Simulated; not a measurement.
**SiO₂ (triplet): correlated methods under varied settings at a displaced geometry (v2)**

What do other methods and options give for SiO₂ (triplet) at this geometry, and how long do they take?

Method: the settings change from run to run; program: unnamed code, Gaussian basis.

35 further runs of the same task are left out: 12 for a known fault of the program, 7 that didn't finish, 16 set aside as unsound or not needed. Runs told in other sessions of the task aren't counted.

## (1) The system

The geometry is a PBE0/def2-TZVP stationary point (not a proven minimum) with its atoms shifted at random (size 0.100 Å).

3 atoms, charge 0, spin multiplicity 3.

Atoms are counted from 1 here; the program's logs count them from 0.

Bond lengths: O1–O2 1.350 Å, O2–Si3 1.732 Å. Angles: O1–O2–Si3 111.5°.

As a file:

```xyz
3

O     0.0852   -0.3369    1.4512
O    -0.0797    0.5820    0.4753
Si   -0.0031   -0.1397   -1.0974
```

## (2) HF (ROHF)/cc-pVDZ

Contents of in.yaml:

```yaml
crystal:
  periodic: [false, false, false]
  atoms:
    - {symbol: O, position_ang: [0.085156, -0.336858, 1.451163]}
    - {symbol: O, position_ang: [-0.079718, 0.582021, 0.475299]}
    - {symbol: Si, position_ang: [-0.003098, -0.139661, -1.097443]}
basis:
  gaussian: {orbitals: cc-pVDZ}
magnetization: {spin_polarized: false, initial_magnetization: 2}
hamiltonian: {xc: hf}
scf: {lower_state_search: off}
output: {orbitals: {seedname: orbitals}}
```

Started as:

```sh
dft run in.yaml --threads 1 --pin off --events-out ev --progress --plain --max-ram 2393MiB
```

The program printed:

```text
Functional definition: HF
  name "HF"
  cite "Fock, Z. Phys. 61, 126 (1930) doi:10.1007/BF01340294"
  parent pbe
  exchange = exact_x
  correlation = 0
these checks for a lower state are left out or cut short: stability, starts, cluster_reference, orbital_swaps, neighbouring_geometries, increment
450 factors; integrals over basis functions are off by at most 8.3e-4 eV
mean field evaluation 1: about -11930.1796 eV, gradient 1.7e1 eV
mean field evaluation 2: about -11930.2563 eV, gradient 1.7e1 eV
mean field evaluation 4: about -11931.8848 eV, gradient 3.0e0 eV
mean field evaluation 8: about -11932.0593 eV, gradient 1.4e0 eV
mean field evaluation 16: about -11932.0722 eV, gradient 4.7e-6 eV
mean field -11932.07221346 eV, -438.4955659957 hartree, gradient 4.7e-6 eV, S^2 2.000000; 0 other end points of the search recorded, 0 dependent functions left out
reference -11932.07221346 eV, -438.4955659957 hartree; 16, 14 occupied and 30, 32 virtual orbitals, 450 factors
Total energy: -11932.07221346 eV, -438.4955659957 hartree
Checks for a lower state left out: stability, starts, cluster_reference, orbital_swaps, neighbouring_geometries, increment
```

Wall time 0.24 s (1 thread of Arm Neoverse V1, shared host).

## (3) MP2 on UHF/STO-3G

Contents of in.yaml:

```yaml
crystal:
  periodic: [false, false, false]
  atoms:
    - {symbol: O, position_ang: [0.085156, -0.336858, 1.451163]}
    - {symbol: O, position_ang: [-0.079718, 0.582021, 0.475299]}
    - {symbol: Si, position_ang: [-0.003098, -0.139661, -1.097443]}
basis:
  gaussian: {orbitals: STO-3G}
magnetization: {spin_polarized: true, initial_magnetization: 2}
correlation: {method: mp2, electrons: all}
```

Same command.

The program printed:

```text
Functional definition: HF
  name "HF"
  cite "Fock, Z. Phys. 61, 126 (1930) doi:10.1007/BF01340294"
  parent pbe
  exchange = exact_x
  correlation = 0
241 factors; integrals over basis functions are off by at most 2.4e-5 eV
mean field evaluation 1: about -11784.8314 eV, gradient 1.3e1 eV
mean field evaluation 2: about -11784.9720 eV, gradient 1.3e1 eV
mean field evaluation 4: about -11787.1873 eV, gradient 2.9e0 eV
mean field evaluation 8: about -11787.5283 eV, gradient 1.7e-1 eV
mean field evaluation 16: about -11784.4595 eV, gradient 1.0e1 eV
mean field evaluation 32: about -11787.4140 eV, gradient 1.1e-6 eV
mean field evaluation 64: about -11786.8547 eV, gradient 1.5e-1 eV
mean field evaluation 96: about -11787.0547 eV, gradient 1.3e-1 eV
mean field evaluation 128: about -11787.4142 eV, gradient 7.8e-4 eV
mean field -11787.52726486 eV, -433.1836371106 hartree, gradient 1.8e-6 eV, S^2 2.014449; 17 other end points of the search recorded, 0 dependent functions left out
reference -11787.52726486 eV, -433.1836371106 hartree; 16, 14 occupied and 3, 5 virtual orbitals, 241 factors
second order -2.27045552 eV of doubles, -0.00000000 eV of singles
Total energy: -11789.79772038 eV, -433.2670748119 hartree
```

Wall time 0.63 s (1 thread of Arm Neoverse V1, shared host).

From the report: ⟨S²⟩ of the determinant 2.014 (pure triplet: 2.00).

## (4) CCSDT on UHF/STO-3G

Changes to in.yaml since step 3:

```diff
@@ -9,2 +9,3 @@
 magnetization: {spin_polarized: true, initial_magnetization: 2}
-correlation: {method: mp2, electrons: all}
+correlation: {method: ccsdt, electrons: outside_noble_gas, diis_vectors: 1}
+scf: {lower_state_search: off}
```

The command is unchanged.

The program printed:

```text
Functional definition: HF
  name "HF"
  cite "Fock, Z. Phys. 61, 126 (1930) doi:10.1007/BF01340294"
  parent pbe
  exchange = exact_x
  correlation = 0
these checks for a lower state are left out or cut short: stability, starts, cluster_reference, orbital_swaps, neighbouring_geometries, increment
325 factors; integrals over basis functions are off by at most 5.2e-8 eV
mean field evaluation 1: about -11784.8304 eV, gradient 1.3e1 eV
mean field evaluation 2: about -11784.9721 eV, gradient 1.3e1 eV
mean field evaluation 4: about -11787.1874 eV, gradient 2.9e0 eV
mean field evaluation 8: about -11787.5284 eV, gradient 1.7e-1 eV
mean field -11787.52738344 eV, -433.1836414684 hartree, gradient 1.8e-6 eV, S^2 2.014450; 0 other end points of the search recorded, 0 dependent functions left out
7 core orbitals not correlated: weight in the atoms' cores, before any rotation towards them, 1.000 or more for the frozen orbitals, at most 0.000 for the correlated occupied ones
reference -11787.52738344 eV, -433.1836414684 hartree; 9, 7 occupied and 3, 5 virtual orbitals, 325 factors
second order -2.20682661 eV of doubles, -0.00000000 eV of singles
cycle   1  -2.49355775 eV  change   -2.9e-1 eV  update   1.1e-1
cycle   2  -2.78737479 eV  change   -2.9e-1 eV  update   5.5e-2
cycle   3  -2.86488966 eV  change   -7.8e-2 eV  update   3.8e-2
cycle   4  -2.97816259 eV  change   -1.1e-1 eV  update   2.3e-2
cycle   5  -3.00357842 eV  change   -2.5e-2 eV  update   1.7e-2
cycle   6  -3.03382067 eV  change   -3.0e-2 eV  update   1.2e-2
cycle   7  -3.04229688 eV  change   -8.5e-3 eV  update   8.9e-3
cycle   8  -3.06239295 eV  change   -2.0e-2 eV  update   6.3e-3
cycle   9  -3.06635989 eV  change   -4.0e-3 eV  update   4.9e-3
cycle  10  -3.07346475 eV  change   -7.1e-3 eV  update   3.7e-3
cycle  11  -3.07501583 eV  change   -1.6e-3 eV  update   2.8e-3
cycle  12  -3.08018232 eV  change   -5.2e-3 eV  update   2.1e-3
cycle  13  -3.08108833 eV  change   -9.1e-4 eV  update   1.7e-3
cycle  14  -3.08321220 eV  change   -2.1e-3 eV  update   1.3e-3
cycle  15  -3.08351551 eV  change   -3.0e-4 eV  update   1.0e-3
cycle  16  -3.08506214 eV  change   -1.5e-3 eV  update   8.2e-4
cycle  17  -3.08527970 eV  change   -2.2e-4 eV  update   6.8e-4
cycle  18  -3.08603690 eV  change   -7.6e-4 eV  update   5.5e-4
cycle  19  -3.08606184 eV  change   -2.5e-5 eV  update   4.5e-4
cycle  20  -3.08656376 eV  change   -5.0e-4 eV  update   3.8e-4
cycle  21  -3.08660516 eV  change   -4.1e-5 eV  update   3.2e-4
cycle  22  -3.08692334 eV  change   -3.2e-4 eV  update   2.7e-4
cycle  23  -3.08689496 eV  change    2.8e-5 eV  update   2.3e-4
cycle  24  -3.08707149 eV  change   -1.8e-4 eV  update   2.0e-4
cycle  25  -3.08707033 eV  change    1.2e-6 eV  update   1.8e-4
cycle  26  -3.08722658 eV  change   -1.6e-4 eV  update   1.6e-4
cycle  27  -3.08719228 eV  change    3.4e-5 eV  update   1.5e-4
cycle  28  -3.08726103 eV  change   -6.9e-5 eV  update   1.3e-4
cycle  29  -3.08724703 eV  change    1.4e-5 eV  update   1.2e-4
cycle  30  -3.08734083 eV  change   -9.4e-5 eV  update   1.1e-4
cycle  31  -3.08730572 eV  change    3.5e-5 eV  update   1.1e-4
cycle  32  -3.08733727 eV  change   -3.2e-5 eV  update   9.9e-5
cycle  33  -3.08731821 eV  change    1.9e-5 eV  update   9.5e-5
cycle  34  -3.08738466 eV  change   -6.6e-5 eV  update   8.8e-5
cycle  35  -3.08734872 eV  change    3.6e-5 eV  update   8.3e-5
cycle  36  -3.08736834 eV  change   -2.0e-5 eV  update   7.8e-5
cycle  37  -3.08735103 eV  change    1.7e-5 eV  update   7.5e-5
cycle  38  -3.08739953 eV  change   -4.9e-5 eV  update   7.1e-5
cycle  39  -3.08736474 eV  change    3.5e-5 eV  update   6.7e-5
cycle  40  -3.08738181 eV  change   -1.7e-5 eV  update   6.3e-5
cycle  41  -3.08736934 eV  change    1.2e-5 eV  update   6.1e-5
cycle  42  -3.08740317 eV  change   -3.4e-5 eV  update   5.8e-5
cycle  43  -3.08737168 eV  change    3.1e-5 eV  update   5.4e-5
cycle  44  -3.08738910 eV  change   -1.7e-5 eV  update   5.1e-5
cycle  45  -3.08738024 eV  change    8.9e-6 eV  update   4.9e-5
cycle  46  -3.08740238 eV  change   -2.2e-5 eV  update   4.7e-5
cycle  47  -3.08737585 eV  change    2.7e-5 eV  update   4.4e-5
cycle  48  -3.08739390 eV  change   -1.8e-5 eV  update   4.2e-5
cycle  49  -3.08738665 eV  change    7.2e-6 eV  update   4.0e-5
cycle  50  -3.08740034 eV  change   -1.4e-5 eV  update   3.8e-5
cycle  51  -3.08737969 eV  change    2.1e-5 eV  update   3.6e-5
cycle  52  -3.08739753 eV  change   -1.8e-5 eV  update   3.4e-5
cycle  53  -3.08739008 eV  change    7.4e-6 eV  update   3.2e-5
cycle  54  -3.08739825 eV  change   -8.2e-6 eV  update   3.1e-5
cycle  55  -3.08738332 eV  change    1.5e-5 eV  update   2.9e-5
cycle  56  -3.08739991 eV  change   -1.7e-5 eV  update   2.8e-5
cycle  57  -3.08739175 eV  change    8.2e-6 eV  update   2.6e-5
cycle  58  -3.08739696 eV  change   -5.2e-6 eV  update   2.5e-5
cycle  59  -3.08738703 eV  change    9.9e-6 eV  update   2.4e-5
cycle  60  -3.08740118 eV  change   -1.4e-5 eV  update   2.3e-5
cycle  61  -3.08739246 eV  change    8.7e-6 eV  update   2.1e-5
cycle  62  -3.08739657 eV  change   -4.1e-6 eV  update   2.0e-5
cycle  63  -3.08739031 eV  change    6.3e-6 eV  update   2.0e-5
cycle  64  -3.08740164 eV  change   -1.1e-5 eV  update   1.8e-5
cycle  65  -3.08739283 eV  change    8.8e-6 eV  update   1.7e-5
cycle  66  -3.08739678 eV  change   -3.9e-6 eV  update   1.7e-5
cycle  67  -3.08739309 eV  change    3.7e-6 eV  update   1.6e-5
cycle  68  -3.08740140 eV  change   -8.3e-6 eV  update   1.5e-5
cycle  69  -3.08739318 eV  change    8.2e-6 eV  update   1.4e-5
cycle  70  -3.08739751 eV  change   -4.3e-6 eV  update   1.3e-5
cycle  71  -3.08739510 eV  change    2.4e-6 eV  update   1.3e-5
cycle  72  -3.08740069 eV  change   -5.6e-6 eV  update   1.2e-5
cycle  73  -3.08739379 eV  change    6.9e-6 eV  update   1.2e-5
cycle  74  -3.08739829 eV  change   -4.5e-6 eV  update   1.1e-5
cycle  75  -3.08739638 eV  change    1.9e-6 eV  update   1.0e-5
cycle  76  -3.08739993 eV  change   -3.6e-6 eV  update   1.0e-5
cycle  77  -3.08739452 eV  change    5.4e-6 eV  update   9.5e-6
cycle  78  -3.08739907 eV  change   -4.6e-6 eV  update   9.0e-6
cycle  79  -3.08739719 eV  change    1.9e-6 eV  update   8.5e-6
cycle  80  -3.08739938 eV  change   -2.2e-6 eV  update   8.2e-6
cycle  81  -3.08739541 eV  change    4.0e-6 eV  update   7.8e-6
cycle  82  -3.08739963 eV  change   -4.2e-6 eV  update   7.3e-6
cycle  83  -3.08739754 eV  change    2.1e-6 eV  update   6.9e-6
cycle  84  -3.08739899 eV  change   -1.4e-6 eV  update   6.6e-6
cycle  85  -3.08739628 eV  change    2.7e-6 eV  update   6.4e-6
cycle  86  -3.08740000 eV  change   -3.7e-6 eV  update   6.0e-6
cycle  87  -3.08739776 eV  change    2.2e-6 eV  update   5.7e-6
cycle  88  -3.08739882 eV  change   -1.1e-6 eV  update   5.4e-6
cycle  89  -3.08739720 eV  change    1.6e-6 eV  update   5.2e-6
cycle  90  -3.08739999 eV  change   -2.8e-6 eV  update   4.9e-6
cycle  91  -3.08739786 eV  change    2.1e-6 eV  update   4.6e-6
cycle  92  -3.08739882 eV  change   -9.6e-7 eV  update   4.4e-6
cycle  93  -3.08739795 eV  change    8.7e-7 eV  update   4.2e-6
cycle  94  -3.08739997 eV  change   -2.0e-6 eV  update   4.0e-6
cycle  95  -3.08739799 eV  change    2.0e-6 eV  update   3.8e-6
cycle  96  -3.08739904 eV  change   -1.0e-6 eV  update   3.6e-6
cycle  97  -3.08739838 eV  change    6.6e-7 eV  update   3.4e-6
cycle  98  -3.08739979 eV  change   -1.4e-6 eV  update   3.3e-6
cycle  99  -3.08739817 eV  change    1.6e-6 eV  update   3.1e-6
cycle 100  -3.08739921 eV  change   -1.0e-6 eV  update   2.9e-6
cycle 101  -3.08739878 eV  change    4.3e-7 eV  update   2.8e-6
cycle 102  -3.08739955 eV  change   -7.7e-7 eV  update   2.7e-6
cycle 103  -3.08739833 eV  change    1.2e-6 eV  update   2.6e-6
cycle 104  -3.08739933 eV  change   -1.0e-6 eV  update   2.4e-6
cycle 105  -3.08739894 eV  change    3.9e-7 eV  update   2.3e-6
cycle 106  -3.08739950 eV  change   -5.5e-7 eV  update   2.2e-6
cycle 107  -3.08739853 eV  change    9.6e-7 eV  update   2.1e-6
cycle 108  -3.08739946 eV  change   -9.3e-7 eV  update   2.0e-6
Total energy: -11790.61478290 eV, -433.2971013059 hartree
Checks for a lower state left out: stability, starts, cluster_reference, orbital_swaps, neighbouring_geometries, increment
```

Run time: 1.8 s. Hardware: 1 thread of Arm Neoverse V1, shared host.

From the report: ⟨S²⟩ of the determinant 2.014 (pure triplet: 2.00); correlation -3.0874 eV; T1 0.032; largest double amplitude 0.07.

## (5) CASSCF(2,5)/cc-pVDZ

Contents of in.yaml:

```yaml
crystal:
  periodic: [false, false, false]
  atoms:
    - {symbol: O, position_ang: [0.085156, -0.336858, 1.451163]}
    - {symbol: O, position_ang: [-0.079718, 0.582021, 0.475299]}
    - {symbol: Si, position_ang: [-0.003098, -0.139661, -1.097443]}
basis:
  gaussian: {orbitals: cc-pVDZ}
magnetization: {spin_polarized: false, initial_magnetization: 2}
hamiltonian: {pseudopotentials: {relativity: none}}
correlation: {active_space: {window: {electrons: 2, orbitals: 5}, states: [{multiplicity: 3, weights: [0.5, 0.5, 1, 0.5]}], root: 0}}
scf: {lower_state_search: light}
```

The command is unchanged.

The program printed:

```text
Functional definition: HF
  name "HF"
  cite "Fock, Z. Phys. 61, 126 (1930) doi:10.1007/BF01340294"
  parent pbe
  exchange = exact_x
  correlation = 0
815 factors; integrals over basis functions are off by at most 1.5e-7 eV
mean field evaluation 1: about -11930.1843 eV, gradient 1.7e1 eV
mean field evaluation 2: about -11930.2571 eV, gradient 1.7e1 eV
mean field evaluation 4: about -11931.8851 eV, gradient 3.0e0 eV
mean field evaluation 8: about -11932.0595 eV, gradient 1.4e0 eV
mean field evaluation 16: about -11924.4518 eV, gradient 3.7e1 eV
mean field evaluation 32: about -11925.2473 eV, gradient 3.7e1 eV
mean field evaluation 64: about -11931.3669 eV, gradient 2.8e-6 eV
mean field evaluation 96: about -11932.0709 eV, gradient 6.3e-1 eV
mean field evaluation 128: about -11932.0718 eV, gradient 4.0e-2 eV
mean field evaluation 160: about -11931.8705 eV, gradient 1.9e-6 eV
mean field evaluation 192: about -11931.6882 eV, gradient 1.8e-1 eV
mean field -11932.07231204 eV, -438.4955696185 hartree, gradient 4.4e-6 eV, S^2 2.000000; 15 other end points of the search recorded, 0 dependent functions left out
reference -11932.07231204 eV, -438.4955696185 hartree; 16, 14 occupied and 30, 32 virtual orbitals, 815 factors
state -11931.90277003 eV, -438.4893390646 hartree
state -11931.57430328 eV, -438.4772681341 hartree
state -11927.74956980 eV, -438.3367117711 hartree
state -11924.01092332 eV, -438.1993190471 hartree
Total energy: -11931.90277003 eV, -438.4893390646 hartree
```

Wall time 5.5 s (1 thread of Arm Neoverse V1, shared host).

From the report: 25 determinants; active occupations (of the averaged states) 0.82, 0.42, 0.38, 0.32, 0.07.

## (6) NEVPT2(4,7)/cc-pVDZ

Contents of in.yaml:

```yaml
crystal:
  periodic: [false, false, false]
  atoms:
    - {symbol: O, position_ang: [0.085156, -0.336858, 1.451163]}
    - {symbol: O, position_ang: [-0.079718, 0.582021, 0.475299]}
    - {symbol: Si, position_ang: [-0.003098, -0.139661, -1.097443]}
basis:
  gaussian: {orbitals: cc-pVDZ}
magnetization: {spin_polarized: false, initial_magnetization: 2}
correlation: {method: sc_nevpt2, electrons: outside_noble_gas, active_space: {window: {electrons: 4, orbitals: 7}, states: [{multiplicity: 3, weights: [1, 0.5, 1, 0.5]}, {multiplicity: 5, weights: [1]}]}}
```

Launched as before.

The program printed:

```text
Functional definition: HF
  name "HF"
  cite "Fock, Z. Phys. 61, 126 (1930) doi:10.1007/BF01340294"
  parent pbe
  exchange = exact_x
  correlation = 0
815 factors; integrals over basis functions are off by at most 1.5e-7 eV
mean field evaluation 1: about -11930.1843 eV, gradient 1.7e1 eV
mean field evaluation 2: about -11930.2571 eV, gradient 1.7e1 eV
mean field evaluation 4: about -11931.8851 eV, gradient 3.0e0 eV
mean field evaluation 8: about -11932.0595 eV, gradient 1.4e0 eV
mean field evaluation 16: about -11924.4518 eV, gradient 3.7e1 eV
mean field evaluation 32: about -11925.2473 eV, gradient 3.7e1 eV
mean field evaluation 64: about -11931.3669 eV, gradient 2.8e-6 eV
mean field evaluation 96: about -11932.0709 eV, gradient 6.3e-1 eV
mean field evaluation 128: about -11932.0718 eV, gradient 4.0e-2 eV
mean field evaluation 160: about -11931.8705 eV, gradient 1.9e-6 eV
mean field evaluation 192: about -11931.6882 eV, gradient 1.8e-1 eV
mean field -11932.07231204 eV, -438.4955696185 hartree, gradient 4.4e-6 eV, S^2 2.000000; 15 other end points of the search recorded, 0 dependent functions left out
reference -11932.07231204 eV, -438.4955696185 hartree; 16, 14 occupied and 30, 32 virtual orbitals, 815 factors
state -11932.48146135 eV, -438.5106055781 hartree
state -11932.25738573 eV, -438.5023709510 hartree
state -11932.11164289 eV, -438.4970150003 hartree
state -11931.74488121 eV, -438.4835367572 hartree
state -11932.48146135 eV, -438.5106055781 hartree; corrected -11942.96677131 eV, -438.8959336119 hartree
state -11932.25738573 eV, -438.5023709510 hartree; corrected -11942.71579740 eV, -438.8867104911 hartree
state -11932.11164289 eV, -438.4970150003 hartree; corrected -11942.50702396 eV, -438.8790382086 hartree
state -11931.74488121 eV, -438.4835367572 hartree; corrected -11942.10373426 eV, -438.8642175854 hartree
state -11927.20717222 eV, -438.3167790277 hartree
state -11927.20717222 eV, -438.3167790277 hartree; corrected -11938.66742387 eV, -438.7379355076 hartree
state -11932.91865825 eV, -438.5266722679 hartree
state -11932.48586802 eV, -438.5107675204 hartree
state -11929.80850510 eV, -438.4123762478 hartree
state -11928.60990021 eV, -438.3683283305 hartree
state -11932.91865825 eV, -438.5266722679 hartree; corrected -11943.20604276 eV, -438.9047266755 hartree
state -11932.48586802 eV, -438.5107675204 hartree; corrected -11942.74046913 eV, -438.8876171605 hartree
state -11929.80850510 eV, -438.4123762478 hartree; corrected -11940.01791812 eV, -438.7875652561 hartree
state -11928.60990021 eV, -438.3683283305 hartree; corrected -11939.21236878 eV, -438.7579618638 hartree
state -11929.83139541 eV, -438.4132174513 hartree
state -11929.83139541 eV, -438.4132174513 hartree; corrected -11939.92881717 eV, -438.7842908565 hartree
state -11932.48146135 eV, -438.5106055781 hartree; corrected -11942.96677131 eV, -438.8959336119 hartree
state -11932.25738573 eV, -438.5023709510 hartree; corrected -11942.71579740 eV, -438.8867104911 hartree
state -11932.11164289 eV, -438.4970150003 hartree; corrected -11942.50702396 eV, -438.8790382086 hartree
state -11931.74488121 eV, -438.4835367572 hartree; corrected -11942.10373426 eV, -438.8642175854 hartree
state -11927.20717222 eV, -438.3167790277 hartree; corrected -11938.66742387 eV, -438.7379355076 hartree
1 active orbitals were swapped for others, from the solution at -11930.77660880 eV, -438.4479534027 hartree to that at -11930.95034898 eV, -438.4543382362 hartree; typed "places" are swapped only where nearly empty or full, and so, without "given_window_search", are "orbital_numbers", "shells" and a window whose orbitals a file names under [Active]
Total energy: -11941.63774624 eV, -438.8470928416 hartree
```

Wall time 11 s (1 thread of Arm Neoverse V1, shared host).

From the report: 216 determinants; active occupations (of the averaged states) 1.49, 1.24, 0.62, 0.57, 0.06, 0.01, 0.01.

## (7) MP2 on ROHF/6-31G*

Contents of in.yaml:

```yaml
crystal:
  periodic: [false, false, false]
  atoms:
    - {symbol: O, position_ang: [0.085156, -0.336858, 1.451163]}
    - {symbol: O, position_ang: [-0.079718, 0.582021, 0.475299]}
    - {symbol: Si, position_ang: [-0.003098, -0.139661, -1.097443]}
basis:
  gaussian: {orbitals: "6-31G*"}
magnetization: {spin_polarized: false, initial_magnetization: 2}
correlation: {method: mp2, electrons: outside_noble_gas}
scf: {lower_state_search: off}
output: {forces: true}
```

Same command.

The program printed:

```text
Functional definition: HF
  name "HF"
  cite "Fock, Z. Phys. 61, 126 (1930) doi:10.1007/BF01340294"
  parent pbe
  exchange = exact_x
  correlation = 0
these checks for a lower state are left out or cut short: starts, cluster_reference, orbital_swaps, neighbouring_geometries, increment
418 factors; integrals over basis functions are off by at most 1.0e-3 eV
mean field evaluation 1: about -11929.5233 eV, gradient 1.7e1 eV
mean field evaluation 2: about -11929.5521 eV, gradient 1.7e1 eV
mean field evaluation 4: about -11931.1963 eV, gradient 3.1e0 eV
mean field evaluation 8: about -11931.3690 eV, gradient 1.4e0 eV
mean field evaluation 16: about -11931.3826 eV, gradient 2.6e-6 eV
mean field -11931.38255175 eV, -438.4702213953 hartree, gradient 2.6e-6 eV, S^2 2.000000; 0 other end points of the search recorded, 0 dependent functions left out
7 core orbitals not correlated: weight in the atoms' cores, before any rotation towards them, 1.000 or more for the frozen orbitals, at most 0.000 for the correlated occupied ones
reference -11931.38255175 eV, -438.4702213953 hartree; 9, 7 occupied and 33, 35 virtual orbitals, 418 factors
second order -10.49263431 eV of doubles, -0.14965473 eV of singles
the calculation of the forces begins
Total energy: -11942.02484079 eV, -438.8613183040 hartree
Atom 0 at     0.085156    -0.336858     1.451163 Å, force     0.083247    -0.464292     0.490385 eV/Å
Atom 1 at    -0.079718     0.582021     0.475299 Å, force    -0.090220     0.529238    -0.352288 eV/Å
Atom 2 at    -0.003098    -0.139661    -1.097443 Å, force     0.006973    -0.064946    -0.138097 eV/Å
Dipole moment:     0.003132    -0.071155    -0.350730 e Å
Checks for a lower state left out: starts, cluster_reference, orbital_swaps, neighbouring_geometries, increment
```

Run time: 0.79 s. Hardware: 1 thread of Arm Neoverse V1, shared host.

(Part 1 of 2 ends here.)
